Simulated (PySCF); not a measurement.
H2S, triplet, at the geometry of the source list (a higher spin typed on purpose: for a closed-shell molecule this is an excited state); M062X/def2-SVPD, COSMO(dichloromethane) in PySCF.

Here is a job for PySCF.
```python
from pyscf import gto, scf, dft, solvent

mol = gto.Mole()
mol.atom = '''
    S    -0.025000    0.610700    0.020500
    H    -0.943300   -0.345100    0.000100
    H     0.968200   -0.265600   -0.020700
'''
mol.basis = 'def2-svpd'
mol.charge = 0
mol.spin = 2
mol.verbose = 4
mol.build()

mf = dft.UKS(mol)
mf.xc = 'm062x'
mf = mf.PCM()
mf.with_solvent.method = 'COSMO'
mf.with_solvent.eps = 8.93
mf.kernel()
```

Write the output that PySCF gives for this input, abridged.


```
PySCF version 2.14.0

[INPUT] verbose = 4
[INPUT] num. atoms = 3
[INPUT] num. electrons = 18
[INPUT] charge = 0
[INPUT] spin (= nelec alpha-beta = 2S) = 2
[INPUT] symmetry False subgroup None
[INPUT] Mole.unit = angstrom
[INPUT] Symbol           X                Y                Z      unit          X                Y                Z       unit  Magmom
[INPUT]  1 S     -0.025000000000   0.610700000000   0.020500000000 AA   -0.047243153114   1.154055744272   0.038739385554 Bohr   0.0
[INPUT]  2 H     -0.943300000000  -0.345100000000   0.000100000000 AA   -1.782578653302  -0.652144485587   0.000188972612 Bohr   0.0
[INPUT]  3 H      0.968200000000  -0.265600000000  -0.020700000000 AA    1.829632833804  -0.501911258684  -0.039117330778 Bohr   0.0

nuclear repulsion = 13.0530016230071
number of shells = 19
number of NR pGTOs = 65
number of NR cGTOs = 43
basis = def2-svpd
ecp = {}

******** <class 'pyscf.solvent._attach_solvent.PCMUKS'> ********
method = PCMUKS
initial guess = minao
damping factor = 0
level_shift factor = 0
DIIS = <class 'pyscf.scf.diis.CDIIS'>
diis_start_cycle = 1
diis_space = 8
diis_damp = 0
SCF conv_tol = 1e-09
SCF conv_tol_grad = None
SCF max_cycles = 50
direct_scf = True
direct_scf_tol = 1e-13
number electrons alpha = 10  beta = 8
XC library pyscf.dft.libxc version 7.1.2
    S. Lehtola, C. Steigemann, M. J. T. Oliveira, and M. A. L. Marques,  SoftwareX 7, 1–5 (2018)
XC functionals = m062x
    Y. Zhao and D. G. Truhlar,  Theor. Chem. Acc. 120, 215 (2008)
    Y. Zhao and D. G. Truhlar,  Theor. Chem. Acc. 120, 215 (2008)
radial grids:
    Treutler-Ahlrichs [JCP 102, 346 (1995); DOI:10.1063/1.469408] (M4) radial grids

becke partition: Becke, JCP 88, 2547 (1988); DOI:10.1063/1.454033
pruning grids: <function nwchem_prune>
grids dens level: 3
symmetrized grids: False
atomic radii adjust function: <function treutler_atomic_radii_adjust>
small_rho_cutoff = 0
******** <class 'pyscf.solvent.pcm.PCM'> (In testing) ********

WARN: PCM is an experimental feature. It is still in testing.
Features and APIs may be changed in the future.

lebedev_order = 29 (302 grids per sphere)
eps = 8.93
frozen = False
Set gradient conv threshold to 3.16228e-05
tot grids = 38496
PCM E_diel = -0.000163046986056423
Solvent Energy = -0.000163046986056423
init E= -399.152997686945

PCM E_diel = -0.00380091198512373
Solvent Energy = -0.00380091198512373
cycle= 1 E= -399.001263741016  delta_E= 0.152  |g|= 0.141  |ddm|= 2.84

PCM E_diel = -0.0022466300261866
Solvent Energy = -0.0022466300261866
cycle= 2 E= -399.016317582221  delta_E= -0.0151  |g|= 0.0725  |ddm|= 1.25

PCM E_diel = -0.00255292620311118
Solvent Energy = -0.00255292620311118
cycle= 3 E= -399.019714329431  delta_E= -0.0034  |g|= 0.012  |ddm|= 0.189

PCM E_diel = -0.00262997957080954
Solvent Energy = -0.00262997957080954
cycle= 4 E= -399.020310662689  delta_E= -0.000596  |g|= 0.00673  |ddm|= 0.192

PCM E_diel = -0.00275774900563092
Solvent Energy = -0.00275774900563092
cycle= 5 E= -399.020660139146  delta_E= -0.000349  |g|= 0.00467  |ddm|= 0.135

PCM E_diel = -0.0029158850703035
Solvent Energy = -0.0029158850703035
cycle= 6 E= -399.020874520773  delta_E= -0.000214  |g|= 0.00203  |ddm|= 0.13

PCM E_diel = -0.00299533541045474
Solvent Energy = -0.00299533541045474
cycle= 7 E= -399.020907593921  delta_E= -3.31e-05  |g|= 0.000723  |ddm|= 0.0528

PCM E_diel = -0.00300765925653859
Solvent Energy = -0.00300765925653859
cycle= 8 E= -399.020913653765  delta_E= -6.06e-06  |g|= 0.000651  |ddm|= 0.0121

PCM E_diel = -0.00301346178981035
Solvent Energy = -0.00301346178981035
cycle= 9 E= -399.020917360522  delta_E= -3.71e-06  |g|= 0.000688  |ddm|= 0.00552

PCM E_diel = -0.00299862547888848
Solvent Energy = -0.00299862547888848
cycle= 10 E= -399.02090369469  delta_E= 1.37e-05  |g|= 0.000474  |ddm|= 0.0233

PCM E_diel = -0.00298576057340307
Solvent Energy = -0.00298576057340307
cycle= 11 E= -399.02089747423  delta_E= 6.22e-06  |g|= 0.000222  |ddm|= 0.0243

PCM E_diel = -0.00298277615725561
Solvent Energy = -0.00298277615725561
cycle= 12 E= -399.020896905487  delta_E= 5.69e-07  |g|= 5.13e-05  |ddm|= 0.012

PCM E_diel = -0.00298148530720924
Solvent Energy = -0.00298148530720924
cycle= 13 E= -399.020896920033  delta_E= -1.45e-08  |g|= 2.29e-05  |ddm|= 0.00138

PCM E_diel = -0.00298153593071272
Solvent Energy = -0.00298153593071272
cycle= 14 E= -399.020896924018  delta_E= -3.98e-09  |g|= 1.18e-05  |ddm|= 0.000363

PCM E_diel = -0.00298157286922532
Solvent Energy = -0.00298157286922532
cycle= 15 E= -399.020896925726  delta_E= -1.71e-09  |g|= 7.54e-06  |ddm|= 0.000247

PCM E_diel = -0.00298162556085421
Solvent Energy = -0.00298162556085421
cycle= 16 E= -399.020896926517  delta_E= -7.91e-10  |g|= 5.16e-06  |ddm|= 0.000205

PCM E_diel = -0.00298160959382344
Solvent Energy = -0.00298160959382344
Extra cycle  E= -399.020896926712  delta_E= -1.95e-10  |g|= 3.78e-06  |ddm|= 5.44e-05
converged SCF energy = -399.020896926712  <S^2> = 2.0033098  2S+1 = 3.0022057
```
